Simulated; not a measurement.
# BeBH (singlet): correlated methods under varied settings at angle B1–Be2–H3 = 180.0°

What do other methods and options give for BeBH (singlet) at this geometry, and how long do they take?

Program: an electronic-structure code, Gaussian basis. Level of theory: the settings change from run to run. These are calculated values, not measurements.

29 further runs of the same task are left out: 21 for a known fault of the program, 6 that didn't finish, 2 set aside as unsound or not needed.

## 1. What is computed

The geometry derives from a PBE0/def2-TZVP stationary point (not a proven minimum). One angle is set to the value named; bond lengths are kept.

3 atoms, charge 0, spin multiplicity 1.

Atoms are counted from 1 here; the program's logs count them from 0.

Bond lengths: B1–Be2 2.042 Å, Be2–H3 1.345 Å. Angles: B1–Be2–H3 180.0°.

## 2. CASCI(2,7)/cc-pVDZ

File in.yaml:

```yaml
crystal:
  periodic: [false, false, false]
  atoms:
    - {symbol: B, position_ang: [0.000000, 0.000000, 1.809825]}
    - {symbol: Be, position_ang: [0.000000, 0.000000, -0.232573]}
    - {symbol: H, position_ang: [0.000000, 0.000000, -1.577252]}
basis:
  gaussian: {orbitals: cc-pVDZ}
hamiltonian: {pseudopotentials: {relativity: scalar}}
correlation: {active_space: {window: {electrons: 2, orbitals: 7}, fixed_orbitals: true, states: [{multiplicity: 1, weights: [0.5, 1, 0.5, 1]}]}}
scf: {lower_state_search: light}
```

Started as:

```
dft run in.yaml --threads 1 --pin off --events-out ev --progress --plain --max-ram 2393MiB
```

The log of the run:

```text
Functional definition: HF
  name "HF"
  cite "Fock, Z. Phys. 61, 126 (1930) doi:10.1007/BF01340294"
  parent pbe
  exchange = exact_x
  correlation = 0
576 factors; integrals over basis functions are off by at most 2.0e-7 eV
mean field evaluation 1: about -1080.1702 eV, gradient 1.0e1 eV
mean field evaluation 2: about -1080.2058 eV, gradient 1.1e1 eV
mean field evaluation 4: about -1081.2019 eV, gradient 9.1e-1 eV
mean field evaluation 8: about -1081.2134 eV, gradient 1.1e-3 eV
mean field evaluation 16: about -1078.4978 eV, gradient 7.6e-2 eV
mean field evaluation 32: about -1078.7120 eV, gradient 1.6e0 eV
mean field -1081.21336067 eV, -39.7338581319 hartree, gradient 2.0e-6 eV, S^2 0.000000; 5 other end points of the search recorded, 0 dependent functions left out
reference -1081.21336067 eV, -39.7338581319 hartree; 5, 5 occupied and 28, 28 virtual orbitals, 576 factors
state -1081.42183096 eV, -39.7415192738 hartree
state -1080.02299478 eV, -39.6901129924 hartree
state -1080.02299478 eV, -39.6901129924 hartree
state -1078.03572871 eV, -39.6170823112 hartree
Total energy: -1079.59371212 eV, -39.6743371456 hartree
Relativity: scalar
```

Run time: 0.12 s. Hardware: 1 thread of AMD EPYC 9B45, shared host.

From the report: 17 determinants; active occupations (of the averaged states) 0.82, 0.67, 0.50, 0.00, 0.00, 0.00, 0.00.

## 3. CASSCF(8,6)/cc-pVDZ

File in.yaml:

```yaml
crystal:
  periodic: [false, false, false]
  atoms:
    - {symbol: B, position_ang: [0.000000, 0.000000, 1.809825]}
    - {symbol: Be, position_ang: [0.000000, 0.000000, -0.232573]}
    - {symbol: H, position_ang: [0.000000, 0.000000, -1.577252]}
basis:
  gaussian: {orbitals: cc-pVDZ}
correlation: {active_space: {window: {electrons: 8, orbitals: 6}}}
```

The command is unchanged.

The log of the run:

```text
Functional definition: HF
  name "HF"
  cite "Fock, Z. Phys. 61, 126 (1930) doi:10.1007/BF01340294"
  parent pbe
  exchange = exact_x
  correlation = 0
307 factors; integrals over basis functions are off by at most 9.0e-4 eV
mean field evaluation 1: about -1079.9297 eV, gradient 1.0e1 eV
mean field evaluation 2: about -1079.9632 eV, gradient 1.1e1 eV
mean field evaluation 4: about -1080.9604 eV, gradient 9.1e-1 eV
mean field evaluation 8: about -1080.9710 eV, gradient 1.3e-3 eV
mean field evaluation 16: about -1078.2619 eV, gradient 7.7e-2 eV
mean field evaluation 32: about -1078.4724 eV, gradient 1.6e0 eV
mean field -1080.97101612 eV, -39.7249521338 hartree, gradient 5.1e-6 eV, S^2 0.000000; 5 other end points of the search recorded, 0 dependent functions left out
reference -1080.97101612 eV, -39.7249521338 hartree; 5, 5 occupied and 28, 28 virtual orbitals, 307 factors
state -1082.02052497 eV, -39.7635208726 hartree
Total energy: -1082.02052497 eV, -39.7635208726 hartree
```

It took 0.27 s on 1 thread of AMD EPYC 9B45, shared host.

From the report: 225 determinants; active occupations 2.00, 2.00, 2.00, 1.85, 0.08, 0.08.

## 4. CCSD(T)/aug-cc-pVDZ

in.yaml: that of step 3 with these lines changed.

```diff
@@ -7,3 +7,6 @@
 basis:
-  gaussian: {orbitals: cc-pVDZ}
-correlation: {active_space: {window: {electrons: 8, orbitals: 6}}}
+  gaussian: {orbitals: aug-cc-pVDZ}
+magnetization: {spin_polarized: false}
+hamiltonian: {xc: {name: PBE0}}
+correlation: {method: ccsd_t, electrons: all}
+output: {forces: true}
```

Launched as before.

The log of the run:

```text
Functional definition: PBE0
  name "PBE0"
  cite "Adamo & Barone, J. Chem. Phys. 110, 6158 (1999) doi:10.1063/1.478522"
  cite "Perdew, Burke & Ernzerhof, Phys. Rev. Lett. 77, 3865 (1996) doi:10.1103/PhysRevLett.77.3865"
  parent pbe
  parameter a = 0.25
  parameter kappa = 0.804
  parameter beta = 0.06672455060314922
  exchange = (1 - a)*pbe_x(kappa = kappa, mu = beta*pi^2/3) + a*exact_x
  correlation = pbe_c(beta = beta)
523 factors; integrals over basis functions are off by at most 1.0e-3 eV
mean field evaluation 1: about -1085.8621 eV, gradient 9.0e0 eV
mean field evaluation 2: about -1085.8684 eV, gradient 9.0e0 eV
mean field evaluation 4: about -1086.2354 eV, gradient 6.1e-1 eV
mean field evaluation 8: about -1086.2372 eV, gradient 1.8e-3 eV
mean field -1086.23721312 eV, -39.9184813043 hartree, gradient 3.5e-6 eV, S^2 0.000000; 0 other end points of the search recorded, 0 dependent functions left out; unrestricted orbitals would lower it
mean field evaluation 16: about -1081.0976 eV, gradient 5.5e0 eV
reference -1080.91561253 eV, -39.7229160896 hartree; 5, 5 occupied and 50, 50 virtual orbitals, 523 factors
second order -2.62739797 eV of doubles, -0.08866032 eV of singles
cycle   1  -3.31939731 eV  change   -6.0e-1 eV  update   7.4e-2
cycle   2  -3.63019390 eV  change   -3.1e-1 eV  update   3.7e-2
cycle   3  -3.66405902 eV  change   -3.4e-2 eV  update   1.6e-2
cycle   4  -3.67537474 eV  change   -1.1e-2 eV  update   9.2e-3
cycle   5  -3.68015370 eV  change   -4.8e-3 eV  update   5.2e-3
cycle   6  -3.68080825 eV  change   -6.5e-4 eV  update   2.4e-3
cycle   7  -3.68182979 eV  change   -1.0e-3 eV  update   9.5e-4
cycle   8  -3.68222441 eV  change   -3.9e-4 eV  update   3.4e-4
cycle   9  -3.68209733 eV  change    1.3e-4 eV  update   1.4e-4
cycle  10  -3.68206970 eV  change    2.8e-5 eV  update   5.4e-5
cycle  11  -3.68207618 eV  change   -6.5e-6 eV  update   2.1e-5
cycle  12  -3.68208004 eV  change   -3.9e-6 eV  update   8.2e-6
cycle  13  -3.68208558 eV  change   -5.5e-6 eV  update   3.3e-6
cycle  14  -3.68208429 eV  change    1.3e-6 eV  update   1.3e-6
perturbative correction -0.08572336 eV, -0.0031502752 hartree
the calculation of the forces begins
Total energy: -1084.68342018 eV, -39.8613804668 hartree
Atom 0 at     0.000000     0.000000     1.809825 Å, force    -0.000000     0.000000     0.005343 eV/Å
Atom 1 at     0.000000     0.000000    -0.232573 Å, force     0.000000    -0.000000     0.016888 eV/Å
Atom 2 at     0.000000     0.000000    -1.577252 Å, force    -0.000000     0.000000    -0.022231 eV/Å
Dipole moment:    -0.000000     0.000000    -0.243875 e Å
```

Wall time 1.3 s (1 thread of AMD EPYC 9B45, shared host).

From the report: correlation -3.7678 eV; T1 0.010; largest double amplitude 0.06. The orbitals are Kohn-Sham ones, so correlation energy and T1 don't compare with those on Hartree-Fock orbitals.

## 5. CASSCF(2,10)/6-31G

File in.yaml:

```yaml
crystal:
  periodic: [false, false, false]
  atoms:
    - {symbol: B, position_ang: [0.000000, 0.000000, 1.809825]}
    - {symbol: Be, position_ang: [0.000000, 0.000000, -0.232573]}
    - {symbol: H, position_ang: [0.000000, 0.000000, -1.577252]}
basis:
  gaussian: {orbitals: 6-31G}
correlation: {active_space: {window: {electrons: 2, orbitals: 10}}}
scf: {lower_state_search: light}
output: {forces: true}
```

Launched as before.

The log of the run:

```text
Functional definition: HF
  name "HF"
  cite "Fock, Z. Phys. 61, 126 (1930) doi:10.1007/BF01340294"
  parent pbe
  exchange = exact_x
  correlation = 0
283 factors; integrals over basis functions are off by at most 1.7e-4 eV
mean field evaluation 1: about -1079.5233 eV, gradient 1.0e1 eV
mean field evaluation 2: about -1079.5212 eV, gradient 1.0e1 eV
mean field evaluation 4: about -1080.4535 eV, gradient 8.5e-1 eV
mean field evaluation 8: about -1080.4617 eV, gradient 1.4e-3 eV
mean field evaluation 16: about -1076.7956 eV, gradient 6.2e0 eV
mean field evaluation 32: about -1077.9488 eV, gradient 1.4e0 eV
mean field -1080.46170723 eV, -39.7062353776 hartree, gradient 2.7e-6 eV, S^2 0.000000; 5 other end points of the search recorded, 0 dependent functions left out
reference -1080.46170723 eV, -39.7062353776 hartree; 5, 5 occupied and 15, 15 virtual orbitals, 283 factors
state -1081.46174694 eV, -39.7429861591 hartree
the calculation of the forces begins
Total energy: -1081.46174694 eV, -39.7429861591 hartree
Atom 0 at     0.000000     0.000000     1.809825 Å, force     0.000000     0.000000     0.133082 eV/Å
Atom 1 at     0.000000     0.000000    -0.232573 Å, force    -0.000000     0.000000    -0.140521 eV/Å
Atom 2 at     0.000000     0.000000    -1.577252 Å, force     0.000000    -0.000000     0.007439 eV/Å
Dipole moment:     0.000000    -0.000000    -0.197044 e Å
```

Wall time 3.5 s (1 thread of AMD EPYC 9B45, shared host).

From the report: 100 determinants; active occupations 1.87, 0.06, 0.06, 0.00, 0.00, 0.00, 0.00, 0.00, 0.00, 0.00.

## 6. All runs side by side


```tsv
level	correlated	functions	energy (eV)	from RCCSDTQ (meV)	time
CASCI(2,7)/cc-pVDZ (mean of several states, relativity set)		33	-1079.5937		0.12 s
CASSCF(8,6)/cc-pVDZ		33	-1082.0205	2486.9	0.27 s
CCSD(T)/aug-cc-pVDZ (on PBE0 orbitals)	all	55	-1084.6834		1.3 s
CASSCF(2,10)/6-31G		20	-1081.4617		3.5 s
```

## 7. Results

```
quantity                                                                value
    runs                                                                    4
quickest  CASCI(2,7)/cc-pVDZ (mean of several states, relativity set), 0.12 s
 slowest                                            CASSCF(2,10)/6-31G, 3.5 s
```

Total energies in different bases, with other cores or another treatment of relativity can't be set against each other. CASSCF(2,10)/6-31G took 29 times as long as CASCI(2,7)/cc-pVDZ (mean of several states, relativity set); the jobs differ in more than the method. Hartree-Fock, CASSCF and CASCI lack dynamic correlation by design.
